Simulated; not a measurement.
Input:

InAs:
```
InAs
1.0
    0.00000     3.04366     3.04366
    3.04366     0.00000     3.04366
    3.04366     3.04366     0.00000
In As
1 1
Direct
  0.00000   0.00000   0.00000
  0.75000   0.75000   0.75000
```

This is the PBEsol-relaxed structure.

Task: All from PBEsol in a plane-wave PAW code, unless another level is named. Estimate the Young's modulus.

Result: 68.9 GPa.

Task: Predict the elastic constants (relaxed ions, GPa).

Result: C11 = 78.6, C12 = 44.1, C44 = 35.6.

Space group F-43m (zinc blende). Symmetry was held in the PBEsol relaxation. The measured gap is 0.44 eV (E0, Γ; static lattice; as given in arXiv:2302.06325), which this level misses. As this level gives no gap, shear constants depend on the k-mesh and smearing (Fermi–Dirac, 0.1 eV here).

Potentials: the earlier of the program's two PAW sets. The files were generated under PBE; for other functionals the program regenerates the frozen cores, and for LDA and PBEsol the local potential too.
